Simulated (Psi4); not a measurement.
# CH2ClF (chlorofluoromethane) at wB97X/aug-cc-pVDZ

What is the vertical electron affinity of CH2ClF (chlorofluoromethane) at wB97X/aug-cc-pVDZ? 

The calculation is run with Psi4 1.11.

1 further run of the same task is left out (set aside as unsound or not needed).

**The experiment to reproduce.**

NIST CCCBDB quotes, for the gas: dipole moment 1.82 D.

The results are compared with them further down.

## (1) Starting point

CH2ClF has 5 atoms, charge 0, and is taken as a singlet. As SMILES, `FCCl`. Geometry: relaxed at PBE0-D4/def2-TZVP.

Bond lengths: F1–C2 1.355 Å, C2–Cl3 1.766 Å, C2–H4 1.089 Å, C2–H5 1.089 Å. Angles: F1–C2–Cl3 110.5°, F1–C2–H4 109.3°, F1–C2–H5 109.3°, Cl3–C2–H4 107.8°, Cl3–C2–H5 107.8°, H4–C2–H5 112.3°.

## (2) Energy and forces at wB97X/aug-cc-pVDZ

The input, calc.py:

```python
import psi4

psi4.set_memory('2200 MB')
psi4.set_num_threads(1)
psi4.set_output_file('psi4.out', False)

m = psi4.geometry("""
0 1
F
C 1 1.354563
Cl 2 1.766415 1 110.48425
H 2 1.089325 1 109.25586 3 -118.39153
H 2 1.089323 4 112.30057 1 121.38929
symmetry c1
""")

options = {'reference': 'rks', 'puream': True, 'e_convergence': 1e-09, 'd_convergence': 1e-08, 'scf_type': 'pk', 'dft_radial_points': 99, 'dft_spherical_points': 590}
psi4.set_options(options)

E, wfn = psi4.gradient("wb97x/aug-cc-pVDZ", return_wfn=True)
psi4.oeprop(wfn, "LOWDIN_CHARGES", "WIBERG_LOWDIN_INDICES", "MULLIKEN_CHARGES")
print('gradient / Eh bohr^-1')
print(E.np.round(6))
print(f'energy = {wfn.energy():.10f} Eh')
```

Started as:

```
python calc.py
```

psi4.out:

```text
[...]
  Running in c1 symmetry.
[...]
  Nuclear repulsion =  101.669878363896174
[...]
  Multiplicity = 1
[...]
  Nalpha       = 17
  Nbeta        = 17
[...]
    Number of basis functions: 91
[...]
   @RKS iter   1:  -599.29645566539944   -3.14446e-01   3.08026e-03 DIIS/ADIIS
[...]
   @RKS iter  11:  -599.33168147294555   -1.12550e-11   5.79193e-09 DIIS
[...]
    Orbital Energies [Eh]
    ---------------------
    Doubly Occupied:
       1A   -101.525544     2A    -24.790041     3A    -10.420239
       4A     -9.562605     5A     -7.324399     6A     -7.314230
       7A     -7.313615     8A     -1.370637     9A     -1.003949
      10A     -0.817760    11A     -0.653994    12A     -0.652793
      13A     -0.613439    14A     -0.504784    15A     -0.490933
      16A     -0.436982    17A     -0.418793
[...]
  @RKS Final Energy:  -599.33168147294555
   => Energetics <=
    Nuclear Repulsion Energy =            101.6698783638961743
    One-Electron Energy =               -1028.9718626979890814
    Two-Electron Energy =                 361.3647173180958134
    DFT Exchange-Correlation Energy =     -33.3944144569484962
    Empirical Dispersion Energy =           0.0000000000000000
    VV10 Nonlocal Energy =                  0.0000000000000000
    Total Energy =                       -599.3316814729456610
[...]
 Multipole Moments:
 ------------------------------------------------------------------------------------
     Multipole            Electronic (a.u.)      Nuclear  (a.u.)        Total (a.u.)
 ------------------------------------------------------------------------------------
 L = 1.  Multiply by 2.5417464519 to convert [e a0] to [Debye]
 Dipole X            :          0.0000050           -0.0000052           -0.0000002
 Dipole Y            :         -1.8268607            2.4451299            0.6182692
 Dipole Z            :         -0.9826978            1.3863250            0.4036272
 Magnitude           :                                                    0.7383574
[...]
  -Total Gradient:
     Atom            X                  Y                   Z
    ------   -----------------  -----------------  -----------------
       1       -0.000000330912     0.000723983777     0.011782116817
       2        0.000001745608    -0.000937059673    -0.009493564682
       3       -0.000000126449     0.004113832631    -0.000598999318
       4        0.003710127502    -0.001955907118    -0.000834726719
       5       -0.003711415709    -0.001956396823    -0.000834849700
[...]
  Mulliken Charges: (a.u.)
   Center  Symbol    Alpha    Beta     Spin     Total
       1     F     4.67753  4.67753  0.00000 -0.35505
       2     C     2.66224  2.66224  0.00000  0.67552
       3    CL     8.54509  8.54509  0.00000 -0.09018
       4     H     0.55757  0.55757  0.00000 -0.11514
       5     H     0.55757  0.55757  0.00000 -0.11515
   Total alpha = 17.00000, Total beta = 17.00000, Total charge =  0.00000
  Lowdin Charges: (a.u.)
   Center  Symbol    Alpha    Beta     Spin     Total
       1     F     4.48128  4.48128  0.00000  0.03744
[...]
```

On the terminal:

```text
gradient / Eh bohr^-1
[[-0.0000e+00  7.2400e-04  1.1782e-02]
 [ 2.0000e-06 -9.3700e-04 -9.4940e-03]
 [-0.0000e+00  4.1140e-03 -5.9900e-04]
 [ 3.7100e-03 -1.9560e-03 -8.3500e-04]
 [-3.7110e-03 -1.9560e-03 -8.3500e-04]]
energy = -599.3316814729 Eh
```

It took 22 s on 1 thread of Intel Xeon 6975P-C (Granite Rapids), shared host; peak memory 1.2 GiB.

## (3) The doublet anion: the energy at U-wB97X/aug-cc-pVDZ

The input, job.inp:

```
memory 2.2 GB

molecule mol {
  -1 2
  F
  C 1 1.354563
  Cl 2 1.766415 1 110.48425
  H 2 1.089325 1 109.25586 3 -118.39153
  H 2 1.089323 4 112.30057 1 121.38929
  symmetry c1
  no_reorient
  no_com
}

set {
  basis                aug-cc-pVDZ
  reference            uks
  puream               true
  e_convergence        1e-09
  d_convergence        1e-08
  scf_type             pk
  dft_radial_points    99
  dft_spherical_points 590
  maxiter              100
}

energy('wb97x')
print_variables()
```

Started as:

```
psi4 job.inp job.out -n 1
```

job.out:

```text
[...]
  Running in c1 symmetry.
[...]
  Nuclear repulsion =  101.669878363896174
[...]
  Multiplicity = 2
[...]
  Nalpha       = 18
  Nbeta        = 17
[...]
    Number of basis functions: 91
[...]
   @UKS iter   1:  -599.09461491185243   -1.12605e-01   5.20140e-03 ADIIS/DIIS
[...]
   @UKS iter  18:  -599.30133758886279   -8.18545e-12   4.13277e-09 DIIS
[...]
   @S^2 Observed:                7.504208754E-01
[...]
    Orbital Energies [Eh]
    ---------------------
    Alpha Occupied:
       1A   -101.394574     2A    -24.654598     3A    -10.273405
       4A     -9.431753     5A     -7.193133     6A     -7.183617
       7A     -7.183010     8A     -1.234996     9A     -0.870643
      10A     -0.678219    11A     -0.514264    12A     -0.512584
      13A     -0.479846    14A     -0.367383    15A     -0.355779
      16A     -0.307544    17A     -0.285710    18A      0.026990
    Alpha Virtual:
      19A      0.140099    20A      0.174211    21A      0.196370
      22A      0.226961    23A      0.258550    24A      0.261572
      25A      0.265156    26A      0.271068    27A      0.302946
[...]
  @UKS Final Energy:  -599.30133758886279
   => Energetics <=
    Nuclear Repulsion Energy =            101.6698783638961743
    One-Electron Energy =               -1033.5285772520833234
    Two-Electron Energy =                 365.9654005882657088
    DFT Exchange-Correlation Energy =     -33.4080392889414313
    Empirical Dispersion Energy =           0.0000000000000000
    VV10 Nonlocal Energy =                  0.0000000000000000
    Total Energy =                       -599.3013375888629071
[...]
 Multipole Moments:
 ------------------------------------------------------------------------------------
     Multipole            Electronic (a.u.)      Nuclear  (a.u.)        Total (a.u.)
 ------------------------------------------------------------------------------------
 L = 1.  Multiply by 2.5417464519 to convert [e a0] to [Debye]
 Dipole X            :          0.0000027           -0.0000052           -0.0000025
 Dipole Y            :         -5.9688662            2.4451299           -3.5237363
 Dipole Z            :         -2.5696138            1.3863250           -1.1832888
 Magnitude           :                                                    3.7171078
[...]
```

It took 22 s on 1 thread of Intel Xeon 6975P-C (Granite Rapids), shared host; peak memory 1.2 GiB.

## (4) Summary of results

Level: wB97X/aug-cc-pVDZ.

| quantity | value |
| --- | --- |
| singlet CH2ClF: total energy | -599.33168 Eh |
| singlet CH2ClF: dipole moment | 1.88 D |
| singlet CH2ClF: HOMO energy | -11.40 eV |
| singlet CH2ClF: LUMO energy | 1.16 eV |
| singlet CH2ClF: HOMO–LUMO gap | 12.55 eV |
| singlet CH2ClF: largest force on an atom | 0.607 eV/Å |
| doublet anion: total energy | -599.30134 Eh |
| doublet anion: HOMO energy (highest over α and β) | 0.73 eV |
| doublet anion: LUMO energy (lowest over α and β) | 3.81 eV |
| doublet anion: ⟨S²⟩ | 0.750 |
| vertical electron affinity (to the doublet anion) | -0.826 eV |

What this shows: The anion lies 0.83 eV (79.7 kJ/mol) above the neutral: the electron isn't bound at this level, and such a value depends on the basis. The largest force (singlet CH2ClF) is 0.61 eV/Å: the shape isn't a stationary point for this species at this level. Mulliken charges (singlet CH2ClF) run from -0.36 on F1 to +0.68 on C2; in a basis this large or diffuse they mean little. At wB97X/aug-cc-pVDZ: Experiment gives 1.82 D for the dipole moment (NIST CCCBDB), so the computed value is 0.06 D (3 %) too high. The HOMO (doublet anion) lies at positive energy, 0.73 eV; only total energies tell whether the electron is bound.
